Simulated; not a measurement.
**CH3Al (quintet): correlated methods under varied settings**

Aim: run CH3Al (quintet) at one geometry under a spread of methods and options, and see what each costs and gives.

Computed with an electronic-structure code, Gaussian basis. Level: the settings change from run to run.

31 further runs of the same task are left out: 2 for a known fault of the program, 17 that didn't finish, 12 set aside as unsound or not needed. Runs told in other sessions of the task aren't counted.

## (1) What is computed

The geometry is a PBE0/def2-TZVP stationary point (not a proven minimum) of the parent state, kept for this charge and spin.

5 atoms, charge 0, spin multiplicity 5.

Atoms are counted from 1 here; the program's logs count them from 0.

Bond lengths: Al1–C2 1.889 Å, Al1–H3 1.584 Å, Al1–H4 1.584 Å, C2–H5 1.082 Å. Angles: C2–Al1–H3 119.2°, C2–Al1–H4 119.2°, H3–Al1–H4 121.5°, Al1–C2–H5 180.0°.

## (2) HF (UHF)/6-31G*

in.yaml reads:

```yaml
crystal:
  periodic: [false, false, false]
  atoms:
    - {symbol: Al, position_ang: [0.000000, 0.000000, 0.574312]}
    - {symbol: C, position_ang: [0.000000, 0.000000, -1.315163]}
    - {symbol: H, position_ang: [0.000000, 1.382040, 1.347560]}
    - {symbol: H, position_ang: [0.000000, -1.382040, 1.347560]}
    - {symbol: H, position_ang: [0.000000, 0.000000, -2.397288]}
basis:
  gaussian: {orbitals: "6-31G*"}
magnetization: {spin_polarized: true, initial_magnetization: 4}
hamiltonian: {xc: hf}
output: {forces: true, orbitals: {seedname: orbitals}}
```

Launch:

```
$ dft run in.yaml --threads 1 --pin off --events-out ev --progress --plain --max-ram 2393MiB
```

The log of the run:

```text
Functional definition: HF
  name "HF"
  cite "Fock, Z. Phys. 61, 126 (1930) doi:10.1007/BF01340294"
  parent pbe
  exchange = exact_x
  correlation = 0
404 factors; integrals over basis functions are off by at most 8.9e-4 eV
mean field evaluation 1: about -7650.3692 eV, gradient 1.2e1 eV
mean field evaluation 2: about -7650.3991 eV, gradient 1.2e1 eV
mean field evaluation 4: about -7651.6455 eV, gradient 1.4e0 eV
mean field evaluation 8: about -7651.6787 eV, gradient 5.2e-4 eV
mean field evaluation 16: about -7651.6596 eV, gradient 2.1e0 eV
mean field evaluation 32: about -7651.6787 eV, gradient 1.6e-5 eV
mean field evaluation 64: about -7651.6089 eV, gradient 2.6e0 eV
mean field evaluation 96: about -7651.5809 eV, gradient 1.2e0 eV
mean field evaluation 128: about -7651.6787 eV, gradient 3.2e-3 eV
mean field -7651.76865725 eV, -281.1973115989 hartree, gradient 4.1e-5 eV, S^2 6.029698; 5 other end points of the search recorded, 0 dependent functions left out
the calculation of the forces begins
reference -7651.76865725 eV, -281.1973115989 hartree; 13, 9 occupied and 27, 31 virtual orbitals, 404 factors
WARN: the results are in doubt because the forces break the atoms' symmetry
Total energy: -7651.76865725 eV, -281.1973115989 hartree
Atom 0 at     0.000000     0.000000     0.574312 Å, force     0.000000    -3.582676    -1.186689 eV/Å
Atom 1 at     0.000000     0.000000    -1.315163 Å, force    -0.000000     0.635079    -1.343456 eV/Å
Atom 2 at     0.000000     1.382040     1.347560 Å, force    -0.000000     2.297242     1.415935 eV/Å
Atom 3 at     0.000000    -1.382040     1.347560 Å, force     0.000000     0.626240     0.700362 eV/Å
Atom 4 at     0.000000     0.000000    -2.397288 Å, force    -0.000000     0.024116     0.413848 eV/Å
Dipole moment:     0.000000     0.588117     0.198542 e Å
In doubt: the forces break the atoms' symmetry
```

Wall time 1.1 s (1 thread of Intel Xeon Platinum 8259CL at 2.50GHz, shared host).

From the report: ⟨S²⟩ of the determinant 6.030 (pure quintet: 6.00). The program marks this result as in doubt; its last lines say why.

## (3) HF (ROHF)/cc-pVDZ

Edit in.yaml of step 2 so:

```diff
@@ -9,4 +9,4 @@
 basis:
-  gaussian: {orbitals: "6-31G*"}
-magnetization: {spin_polarized: true, initial_magnetization: 4}
+  gaussian: {orbitals: cc-pVDZ}
+magnetization: {spin_polarized: false, initial_magnetization: 4}
 hamiltonian: {xc: hf}
```

Launched as before.

The log of the run (excerpt; [...] marks lines left out):

```text
Functional definition: HF
  name "HF"
  cite "Fock, Z. Phys. 61, 126 (1930) doi:10.1007/BF01340294"
  parent pbe
[...]
443 factors; integrals over basis functions are off by at most 9.2e-4 eV
[...]
mean field -7652.18832881 eV, -281.2127342441 hartree, gradient 1.8e-5 eV, S^2 6.000000; 6 other end points of the search recorded, 0 dependent functions left out
[...]
reference -7652.18832881 eV, -281.2127342441 hartree; 13, 9 occupied and 34, 38 virtual orbitals, 443 factors
WARN: the results are in doubt because the forces break the atoms' symmetry
Total energy: -7652.18832881 eV, -281.2127342441 hartree
Atom 0 at     0.000000     0.000000     0.574312 Å, force    -0.000000     3.428101    -1.105188 eV/Å
Atom 1 at     0.000000     0.000000    -1.315163 Å, force     0.000000    -0.455237    -1.164325 eV/Å
Atom 2 at     0.000000     1.382040     1.347560 Å, force     0.000000    -0.618443     0.639354 eV/Å
Atom 3 at     0.000000    -1.382040     1.347560 Å, force    -0.000000    -2.267504     1.444766 eV/Å
Atom 4 at     0.000000     0.000000    -2.397288 Å, force    -0.000000    -0.086917     0.185393 eV/Å
Dipole moment:    -0.000000    -0.538081     0.151544 e Å
In doubt: the forces break the atoms' symmetry
```

Run time: 1.2 s. Hardware: 1 thread of Intel Xeon Platinum 8259CL at 2.50GHz, shared host.

Mind the lines of doubt at the end of the log.

## (4) BCCD on UHF/cc-pVDZ

Edit in.yaml of step 3 so:

```diff
@@ -10,4 +10,4 @@
   gaussian: {orbitals: cc-pVDZ}
-magnetization: {spin_polarized: false, initial_magnetization: 4}
-hamiltonian: {xc: hf}
-output: {forces: true, orbitals: {seedname: orbitals}}
+magnetization: {spin_polarized: true, initial_magnetization: 4}
+correlation: {method: bccd, electrons: valence}
+scf: {lower_state_search: off}
```

The command is unchanged.

The log of the run (excerpt; [...] marks lines left out):

```text
Functional definition: HF
  name "HF"
  cite "Fock, Z. Phys. 61, 126 (1930) doi:10.1007/BF01340294"
  parent pbe
[...]
443 factors; integrals over basis functions are off by at most 9.2e-4 eV
[...]
mean field -7652.28311768 eV, -281.2162176710 hartree, gradient 1.2e-6 eV, S^2 6.066692; 0 other end points of the search recorded, 0 dependent functions left out
6 core orbitals not correlated: weight in the atoms' cores, before any rotation towards them, 1.000 or more for the frozen orbitals, at most 0.000 for the correlated occupied ones
reference -7652.28311768 eV, -281.2162176710 hartree; 7, 3 occupied and 34, 38 virtual orbitals, 443 factors
second order -3.99108011 eV of doubles, -0.00000000 eV of singles
cycle   1  -4.72188782 eV  change   -7.4e-1 eV  update   7.6e-2
[...]
cycle  11  -5.08742566 eV  change    4.1e-6 eV  update   5.7e-6
WARN: these amplitudes may be one of several solutions (largest doubles amplitude 0.12, level shift 0.06 eV)
Total energy: -7657.37054334 eV, -281.4031771154 hartree
Checks for a lower state left out: stability, starts, cluster_reference, orbital_swaps, neighbouring_geometries, increment
```

Run time: 1.2 s. Hardware: 1 thread of Intel Xeon Platinum 8259CL at 2.50GHz, shared host.

From the report: ⟨S²⟩ of the determinant 6.067 (pure quintet: 6.00); correlation -5.0874 eV; largest double amplitude 0.12. The report flags that the cluster equations may have other roots.

## (5) HF (ROHF)/def2-SVP

Edit in.yaml of step 4 so:

```diff
@@ -9,5 +9,6 @@
 basis:
-  gaussian: {orbitals: cc-pVDZ}
-magnetization: {spin_polarized: true, initial_magnetization: 4}
-correlation: {method: bccd, electrons: valence}
+  gaussian: {orbitals: def2-SVP}
+magnetization: {spin_polarized: false, initial_magnetization: 4}
+hamiltonian: {xc: hf}
 scf: {lower_state_search: off}
+output: {orbitals: {seedname: orbitals}}
```

Launched as before.

The log of the run:

```text
Functional definition: HF
  name "HF"
  cite "Fock, Z. Phys. 61, 126 (1930) doi:10.1007/BF01340294"
  parent pbe
  exchange = exact_x
  correlation = 0
these checks for a lower state are left out or cut short: stability, starts, cluster_reference, orbital_swaps, neighbouring_geometries, increment
461 factors; integrals over basis functions are off by at most 1.1e-3 eV
mean field evaluation 1: about -7647.8767 eV, gradient 1.3e1 eV
mean field evaluation 2: about -7647.8822 eV, gradient 1.3e1 eV
mean field evaluation 4: about -7648.8782 eV, gradient 1.3e0 eV
mean field evaluation 8: about -7648.8842 eV, gradient 1.9e-4 eV
mean field evaluation 16: about -7648.8842 eV, gradient 1.4e-5 eV
mean field -7648.88422926 eV, -281.0913108252 hartree, gradient 2.1e-6 eV, S^2 6.000000; 0 other end points of the search recorded, 0 dependent functions left out
reference -7648.88422926 eV, -281.0913108252 hartree; 13, 9 occupied and 34, 38 virtual orbitals, 461 factors
Total energy: -7648.88422926 eV, -281.0913108252 hartree
Checks for a lower state left out: stability, starts, cluster_reference, orbital_swaps, neighbouring_geometries, increment
```

Wall time 0.27 s (1 thread of Intel Xeon Platinum 8259CL at 2.50GHz, shared host).

## (6) HF (UHF)/cc-pVDZ

Edit in.yaml of step 5 so:

```diff
@@ -9,6 +9,5 @@
 basis:
-  gaussian: {orbitals: def2-SVP}
-magnetization: {spin_polarized: false, initial_magnetization: 4}
-hamiltonian: {xc: hf}
-scf: {lower_state_search: off}
+  gaussian: {orbitals: cc-pVDZ}
+magnetization: {spin_polarized: true, initial_magnetization: 4}
+hamiltonian: {xc: hf, pseudopotentials: {relativity: scalar}}
 output: {orbitals: {seedname: orbitals}}
```

The command is unchanged.

The log of the run:

```text
Functional definition: HF
  name "HF"
  cite "Fock, Z. Phys. 61, 126 (1930) doi:10.1007/BF01340294"
  parent pbe
  exchange = exact_x
  correlation = 0
443 factors; integrals over basis functions are off by at most 9.2e-4 eV
mean field evaluation 1: about -7662.0304 eV, gradient 1.2e1 eV
mean field evaluation 2: about -7662.0342 eV, gradient 1.2e1 eV
mean field evaluation 4: about -7663.3687 eV, gradient 1.5e0 eV
mean field evaluation 8: about -7663.4048 eV, gradient 1.3e-3 eV
mean field evaluation 16: about -7663.5485 eV, gradient 2.4e-1 eV
mean field evaluation 32: about -7662.8681 eV, gradient 3.7e0 eV
mean field evaluation 64: about -7663.2794 eV, gradient 1.6e0 eV
mean field evaluation 96: about -7652.6421 eV, gradient 5.1e0 eV
mean field -7663.55084690 eV, -281.6302990822 hartree, gradient 1.0e-5 eV, S^2 6.029578; 6 other end points of the search recorded, 0 dependent functions left out
reference -7663.55084690 eV, -281.6302990822 hartree; 13, 9 occupied and 34, 38 virtual orbitals, 443 factors
Total energy: -7663.55084690 eV, -281.6302990822 hartree
Relativity: scalar
```

Run time: 1.2 s. Hardware: 1 thread of Intel Xeon Platinum 8259CL at 2.50GHz, shared host.

From the report: ⟨S²⟩ of the determinant 6.030 (pure quintet: 6.00).

## (7) CCSD(T) on UHF/STO-3G

Edit in.yaml of step 6 so:

```diff
@@ -9,5 +9,5 @@
 basis:
-  gaussian: {orbitals: cc-pVDZ}
+  gaussian: {orbitals: STO-3G}
 magnetization: {spin_polarized: true, initial_magnetization: 4}
-hamiltonian: {xc: hf, pseudopotentials: {relativity: scalar}}
-output: {orbitals: {seedname: orbitals}}
+hamiltonian: {pseudopotentials: {relativity: scalar}}
+correlation: {method: ccsd_t, electrons: outside_noble_gas}
```

Same command.

The log of the run (excerpt; [...] marks lines left out):

```text
Functional definition: HF
  name "HF"
  cite "Fock, Z. Phys. 61, 126 (1930) doi:10.1007/BF01340294"
  parent pbe
[...]
194 factors; integrals over basis functions are off by at most 5.7e-5 eV
[...]
mean field -7566.32351659 eV, -278.0572605966 hartree, gradient 2.7e-6 eV, S^2 6.096164; 20 other end points of the search recorded, 0 dependent functions left out
determinant -7566.32351659 eV, -278.0572605966 hartree, with singles and doubles -7568.32081952 eV, -278.1306601254 hartree
determinant -7566.07911348 eV, -278.0482789478 hartree, with singles and doubles -7568.30845283 eV, -278.1302056577 hartree
determinant -7566.07299370 eV, -278.0480540499 hartree, with singles and doubles -7568.31804158 eV, -278.1305580380 hartree
determinant -7565.56613404 eV, -278.0294273011 hartree, with singles and doubles -7567.62039510 eV, -278.1049200025 hartree
[...]
determinant -7566.32351659 eV, -278.0572605966 hartree, with singles and doubles -7568.31982550 eV, -278.1306235958 hartree
determinant -7566.07911348 eV, -278.0482789478 hartree, with singles and doubles -7568.30682248 eV, -278.1301457436 hartree
determinant -7566.07299370 eV, -278.0480540499 hartree, with singles and doubles -7568.32022065 eV, -278.1306381173 hartree
6 core orbitals not correlated: weight in the atoms' cores, before any rotation towards them, 0.999 or more for the frozen orbitals, at most 0.000 for the correlated occupied ones
reference -7566.07299370 eV, -278.0480540499 hartree; 7, 3 occupied and 4, 8 virtual orbitals, 194 factors
second order -1.17337201 eV of doubles, -0.00000000 eV of singles
cycle   1  -2.24722169 eV  change    5.3e-6 eV  update   1.9e-6
cycle   2  -2.24721449 eV  change    7.2e-6 eV  update   1.3e-6
perturbative correction -0.02966799 eV, -0.0010902785 hartree
Total energy: -7568.34987618 eV, -278.1317279376 hartree
Relativity: scalar
```

It took 1.2 s on 1 thread of Intel Xeon Platinum 8259CL at 2.50GHz, shared host.

From the report: ⟨S²⟩ of the determinant 6.066 (pure quintet: 6.00); correlation -2.2769 eV; T1 0.019; largest double amplitude 0.15.

## (8) CCSDT(Q)/STO-3G

Edit in.yaml of step 7 so:

```diff
@@ -11,3 +11,3 @@
 magnetization: {spin_polarized: true, initial_magnetization: 4}
-hamiltonian: {pseudopotentials: {relativity: scalar}}
-correlation: {method: ccsd_t, electrons: outside_noble_gas}
+hamiltonian: {xc: {name: B3LYP}}
+correlation: {method: ccsdt_q, electrons: outside_noble_gas}
```

Launched as before.

The log of the run (excerpt; [...] marks lines left out):

```text
Functional definition: B3LYP
  name "B3LYP"
  cite "Stephens, Devlin, Chabalowski & Frisch, J. Phys. Chem. 98, 11623 (1994) doi:10.1021/j100096a001"
  cite "Becke, Phys. Rev. A 38, 3098 (1988) doi:10.1103/PhysRevA.38.3098"
  cite "Lee, Yang & Parr, Phys. Rev. B 37, 785 (1988) doi:10.1103/PhysRevB.37.785"
  cite "Vosko, Wilk & Nusair, Can. J. Phys. 58, 1200 (1980) doi:10.1139/p80-159"
[...]
287 factors; integrals over basis functions are off by at most 2.7e-8 eV
[...]
mean field -7577.15595908 eV, -278.4553455154 hartree, gradient 8.4e-6 eV, S^2 6.011715; 13 other end points of the search recorded, 0 dependent functions left out
6 core orbitals not correlated: weight in the atoms' cores, before any rotation towards them, 0.999 or more for the frozen orbitals, at most 0.000 for the correlated occupied ones
reference -7556.30602699 eV, -277.6891246438 hartree; 7, 3 occupied and 4, 8 virtual orbitals, 287 factors
second order -1.36834659 eV of doubles, -0.14832391 eV of singles
cycle   1  -2.02179979 eV  change   -5.3e-1 eV  update   8.3e-2
[...]
cycle  61  -2.58525127 eV  change   -9.1e-7 eV  update   2.1e-7
perturbative correction -0.00081012 eV, -0.0000297715 hartree
WARN: these amplitudes may be one of several solutions (largest doubles amplitude 0.15, level shift 0.49 eV)
Total energy: -7558.89208839 eV, -277.7841606471 hartree
```

Run time: 7 s. Hardware: 1 thread of Intel Xeon Platinum 8259CL at 2.50GHz, shared host.

From the report: ⟨S²⟩ of the determinant 6.012 (pure quintet: 6.00); correlation -2.5861 eV; T1 0.120; largest double amplitude 0.15. The orbitals are Kohn-Sham ones, so correlation energy and T1 don't compare with those on Hartree-Fock orbitals. The report flags that the cluster equations may have other roots.

## (9) NEVPT2(6,8)/6-31G

Edit in.yaml of step 8 so:

```diff
@@ -9,5 +9,4 @@
 basis:
-  gaussian: {orbitals: STO-3G}
-magnetization: {spin_polarized: true, initial_magnetization: 4}
-hamiltonian: {xc: {name: B3LYP}}
-correlation: {method: ccsdt_q, electrons: outside_noble_gas}
+  gaussian: {orbitals: 6-31G}
+magnetization: {spin_polarized: false, initial_magnetization: 4}
+correlation: {method: sc_nevpt2, electrons: outside_noble_gas, active_space: {window: {electrons: 6, orbitals: 8}}}
```

Launched as before.

The log of the run (excerpt; [...] marks lines left out):

```text
Functional definition: HF
  name "HF"
  cite "Fock, Z. Phys. 61, 126 (1930) doi:10.1007/BF01340294"
  parent pbe
[...]
361 factors; integrals over basis functions are off by at most 2.6e-4 eV
[...]
mean field -7650.57710840 eV, -281.1535229864 hartree, gradient 1.6e-6 eV, S^2 6.000000; 11 other end points of the search recorded, 0 dependent functions left out
reference -7650.32369978 eV, -281.1442103913 hartree; 13, 9 occupied and 15, 19 virtual orbitals, 361 factors
state -7651.51462025 eV, -281.1879759114 hartree
state -7651.51462025 eV, -281.1879759114 hartree; corrected -7653.26608806 eV, -281.2523411663 hartree
state -7651.47332224 eV, -281.1864582373 hartree
state -7651.47332224 eV, -281.1864582373 hartree; corrected -7653.00895190 eV, -281.2428915865 hartree
state -7651.51462025 eV, -281.1879759114 hartree; corrected -7653.26608806 eV, -281.2523411663 hartree
Total energy: -7653.26608806 eV, -281.2523411663 hartree
```

Wall time 7 s (1 thread of Intel Xeon Platinum 8259CL at 2.50GHz, shared host).

From the report: 114 determinants; active occupations 1.92, 1.01, 1.00, 1.00, 0.99, 0.07, 0.01, 0.00.

## (10) MRCISD+Q(relaxed)(6,8)/STO-3G

Edit in.yaml of step 9 so:

```diff
@@ -9,4 +9,5 @@
 basis:
-  gaussian: {orbitals: 6-31G}
+  gaussian: {orbitals: STO-3G}
 magnetization: {spin_polarized: false, initial_magnetization: 4}
-correlation: {method: sc_nevpt2, electrons: outside_noble_gas, active_space: {window: {electrons: 6, orbitals: 8}}}
+correlation: {method: fic_mrcisd_q_relaxed, electrons: outside_noble_gas, active_space: {window: {electrons: 6, orbitals: 8}, states: [{multiplicity: 5, weights: [1, 1, 0.5]}, {multiplicity: 7, weights: [1]}]}}
+scf: {lower_state_search: full}
```

Same command.

The log of the run (excerpt; [...] marks lines left out):

```text
Functional definition: HF
  name "HF"
  cite "Fock, Z. Phys. 61, 126 (1930) doi:10.1007/BF01340294"
  parent pbe
[...]
287 factors; integrals over basis functions are off by at most 2.7e-8 eV
[...]
mean field -7556.53384690 eV, -277.6974968710 hartree, gradient 7.4e-7 eV, S^2 6.000000; 18 other end points of the search recorded, 0 dependent functions left out
reference -7556.53384690 eV, -277.6974968710 hartree; 13, 9 occupied and 4, 8 virtual orbitals, 287 factors
state -7557.24455712 eV, -277.7236149898 hartree
state -7556.84424386 eV, -277.7089037488 hartree
state -7556.66495005 eV, -277.7023148230 hartree
contracted CI cycle   1: correlation 0.00000000 eV, 0.0000000000 hartree, residual 7.55e0 eV
contracted CI cycle   2: correlation -1.54981652 eV, -0.0569547066 hartree, residual 1.97e0 eV
[...]
contracted CI cycle   3: correlation -1.76461018 eV, -0.0648482281 hartree, residual 6.97e-1 eV
contracted CI cycle   4: correlation -1.78857383 eV, -0.0657288758 hartree, residual 4.73e-1 eV
contracted CI cycle   5: correlation -1.80121224 eV, -0.0661933290 hartree, residual 3.07e-1 eV
contracted CI cycle   6: correlation -1.80447795 eV, -0.0663133415 hartree, residual 9.59e-2 eV
contracted CI cycle   7: correlation -1.80485477 eV, -0.0663271896 hartree, residual 3.28e-2 eV
contracted CI cycle   8: correlation -1.80489078 eV, -0.0663285126 hartree, residual 9.94e-3 eV
contracted CI cycle   9: correlation -1.80489383 eV, -0.0663286247 hartree, residual 2.82e-3 eV
contracted CI cycle  10: correlation -1.80489407 eV, -0.0663286336 hartree, residual 8.47e-4 eV
contracted CI cycle  11: correlation -1.80489409 eV, -0.0663286343 hartree, residual 2.47e-4 eV
state -7549.51524272 eV, -277.4395679247 hartree; corrected -7551.52572935 eV, -277.5134519458 hartree
Total energy: -7556.80554263 eV, -277.7074815050 hartree
```

Run time: 7.5 s. Hardware: 1 thread of Intel Xeon Platinum 8259CL at 2.50GHz, shared host.

From the report: 114 determinants; active occupations (of the averaged states) 1.40, 1.26, 1.00, 1.00, 0.86, 0.46, 0.02, 0.01.

## (11) All runs side by side

 † marks a result that the program doubts.

```
                                                 level         correlated  functions  energy (eV)    time
                                     HF (UHF)/6-31G* †                            40   -7651.7687   1.1 s
                                   HF (ROHF)/cc-pVDZ †                            47   -7652.1883   1.2 s
                                 BCCD on UHF/cc-pVDZ †            valence         47   -7657.3705   1.2 s
                                    HF (ROHF)/def2-SVP                            47   -7648.8842  0.27 s
                     HF (UHF)/cc-pVDZ (relativity set)                            47   -7663.5508   1.2 s
                CCSD(T) on UHF/STO-3G (relativity set)  outside noble gas         17   -7568.3499   1.2 s
                 CCSDT(Q)/STO-3G (on B3LYP orbitals) †  outside noble gas         17   -7558.8921     7 s
                                     NEVPT2(6,8)/6-31G  outside noble gas         28   -7653.2661     7 s
MRCISD+Q(relaxed)(6,8)/STO-3G (mean of several states)  outside noble gas         17   -7556.8055   7.5 s
```

## (12) Summary of results

```
quantity                                                          value
    runs                                                              9
quickest                                     HF (ROHF)/def2-SVP, 0.27 s
 slowest  MRCISD+Q(relaxed)(6,8)/STO-3G (mean of several states), 7.5 s
```

What this shows: Total energies in different bases, with other cores or another treatment of relativity can't be set against each other. MRCISD+Q(relaxed)(6,8)/STO-3G (mean of several states) took 28 times as long as HF (ROHF)/def2-SVP; the jobs differ in more than the method.
